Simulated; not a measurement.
# BH₃SSi: inputs that go wrong

3 inputs were typed for BH₃SSi. Each is run as it stands; the log then has to tell whether the result can be used.

The runs use an electronic-structure code, Gaussian basis; the settings change from run to run.

1 further run of the same task is left out (it didn't finish).

### Step 1. The geometry

The structure was relaxed beforehand with PBE0-D4 in a triple-zeta def2 set.

SMILES `B1[SiH2]S1`, 6 atoms, charge 0, spin multiplicity 1.

Atoms are counted from 1 here; the program's logs count them from 0.

Bond lengths: B1–Si2 1.933 Å, B1–S3 1.764 Å, B1–H4 1.184 Å, Si2–S3 2.169 Å, Si2–H5 1.481 Å, Si2–H6 1.481 Å. Angles: Si2–B1–S3 71.7°, Si2–B1–H4 155.2°, S3–B1–H4 133.2°, B1–Si2–S3 50.6°, B1–Si2–H5 123.9°, B1–Si2–H6 123.9°, S3–Si2–H5 114.0°, S3–Si2–H6 114.0°, H5–Si2–H6 111.7°, B1–S3–Si2 57.8°.

### Step 2. Try 1

in.yaml

```yaml
crystal:
  periodic: [false, false, false]
  atoms:
    - {symbol: B, position_ang: [-0.761218, -0.831486, -0.318604]}
    - {symbol: Si, position_ang: [0.320371, 0.707009, 0.126624]}
    - {symbol: S, position_ang: [0.800993, -1.403028, 0.269460]}
    - {symbol: H, position_ang: [-1.734393, -1.385934, -0.702873]}
    - {symbol: H, position_ang: [1.147189, 1.447200, -0.854684]}
    - {symbol: H, position_ang: [0.269157, 1.402138, 1.433776]}
basis:
  gaussian: {orbitals: def2-TZVP}
hamiltonian: {xc: {name: HF}}
correlation: {method: mp2, frozen_orbitals: {B: 0}}
output: {forces: true}
```

The run is started by

```
> dft run in.yaml --threads 2 --pin off --events-out ev --progress --plain --max-ram 4352MiB
```

What it wrote:

```text
Functional definition: HF
  name "HF"
  cite "Fock, Z. Phys. 61, 126 (1930) doi:10.1007/BF01340294"
  parent pbe
  exchange = exact_x
  correlation = 0
Error: "frozen_orbitals" has no count for Si
```

It took 0.05 s on 2 threads of Arm Neoverse V1, shared host.

**Diagnosis.** The program refused the input. Frozen orbitals are typed for one element alone, and the program wants a count for each. To mend it, leave frozen_orbitals out, or give every element a count that its core really has.

### Step 3. Try 2

in.yaml

```yaml
crystal:
  periodic: [false, false, false]
  atoms:
    - {symbol: B, position_ang: [-0.650489, -0.891527, -0.522664]}
    - {symbol: Si, position_ang: [0.358982, 0.694641, -0.003381]}
    - {symbol: S, position_ang: [0.921541, -1.282360, 0.201477]}
    - {symbol: H, position_ang: [-1.730028, -1.266712, -0.591782]}
    - {symbol: H, position_ang: [1.357370, 1.478207, -0.726003]}
    - {symbol: H, position_ang: [0.368134, 1.600057, 1.498185]}
basis:
  gaussian: {orbitals: aug-cc-pVDZ, final_grid: {core_spheres: 8, valence_spheres: 7, degree: 23}}
hamiltonian: {xc: {name: SVWN5}}
relax: {f_tol: 0.001, max_steps: 1}
```

Same command.

What it wrote:

```text
Functional definition: SVWN5
  name "SVWN5"
  cite "Dirac, Proc. Camb. Phil. Soc. 26, 376 (1930) doi:10.1017/S0305004100016108"
  cite "Slater, Phys. Rev. 81, 385 (1951) doi:10.1103/PhysRev.81.385"
  cite "Vosko, Wilk & Nusair, Can. J. Phys. 58, 1200 (1980) doi:10.1139/p80-159"
  exchange = slater_x
  correlation = vwn5_c
1052 factors; their error is unknown
mean field evaluation 1: about -19355.0489 eV, gradient 3.9e1 eV
mean field evaluation 2: about -19343.6191 eV, gradient 6.5e1 eV
mean field evaluation 4: about -19360.3321 eV, gradient 5.7e0 eV
mean field evaluation 8: about -19360.4418 eV, gradient 1.0e-1 eV
mean field evaluation 16: about -19360.3954 eV, gradient 1.4e-4 eV
mean field -19360.39539623 eV, -711.4814078642 hartree, gradient 2.5e-5 eV, S^2 0.000000; 0 other end points of the search recorded, 0 dependent functions left out
the calculation of the forces begins
reference -19360.39546223 eV, -711.4814102896 hartree; 19, 19 occupied and 85, 85 virtual orbitals, 1052 factors
relax step   1: F+E_penalty+E_count = -19360.39539623 eV  Δ(F+E_penalty+E_count) = +0.000e0 eV  max|allowed force component| = 3.308e0 eV/Å  Δτ_max = 0.0000 Å  (30 SCF iters, accepted)
Error: geometry relaxation did not converge after 1 steps: max|allowed force component| = 3.31e0 eV/Å (threshold 1.0e-3). Raise `relax.max_steps` over both its present limit and 1, loosen `relax.f_tol`, or start from a geometry closer to equilibrium. Where this run's directory can be resumed (`checkpoint.write`), a resume goes on for up to `relax.max_steps` more
```

It took 0.75 s on 2 threads of Arm Neoverse V1, shared host.

**Diagnosis.** The run did not converge. The relaxation is allowed too few steps for its threshold. The start was also shaken off the relaxed geometry, so there is far to go. Cure: raise relax.max_steps.

### Step 4. Try 3

in.yaml

```yaml
crystal:
  periodic: [false, false, false]
  atoms:
    - {symbol: B, position_ang: [-0.761218, -0.831486, -0.318604]}
    - {symbol: Si, position_ang: [0.320371, 0.707009, 0.126624]}
    - {symbol: S, position_ang: [0.800993, -1.403028, 0.269460]}
    - {symbol: H, position_ang: [-1.734393, -1.385934, -0.702873]}
    - {symbol: H, position_ang: [1.147189, 1.447200, -0.854684]}
    - {symbol: H, position_ang: [0.269157, 1.402138, 1.433776]}
basis:
  gaussian: {orbitals: cc-pVTZ, fitting: {mean_field: def2-universal-jkfit}}
hamiltonian: {xc: {name: PBE0}, dispersion: rvv10}
```

Same command.

What it wrote:

```text
Error: inconsistent input (hamiltonian.dispersion, hamiltonian.xc): `dispersion: rvv10` has no transferable b for PBE exchange — Sabatini et al. (2013) fitted b=6.3 to rPW86, and the PBE refits of Peng & Perdew (2017) are task-dependent (b=6.6 S22 / b=10.0 layered). Use `xc: {exchange: rpw86, correlation: pbe}` for the original rVV10 or `xc: r2scan` for the r²SCAN+rVV10 pairing
```

It took 0.05 s on 2 threads of Arm Neoverse V1, shared host.

Diagnosis: The program refused the input. The dispersion term doesn't go with the functional. Fix: leave the dispersion key out, or pick one that has parameters for this functional.

### Step 5. How the tries ended

| try | level | ended | cause | time |
| --- | --- | --- | --- | --- |
| 1 | MP2/def2-TZVP | refused | frozen orbitals are typed for one element alone, and the program wants a count for each | 0.05 s |
| 2 | SVWN5/aug-cc-pVDZ | not converged | the relaxation is allowed too few steps for its threshold | 0.75 s |
| 3 | PBE0/cc-pVTZ | refused | the dispersion term doesn't go with the functional | 0.05 s |

In words: 2 refused, 1 not converged. A refusal costs next to no computing time.
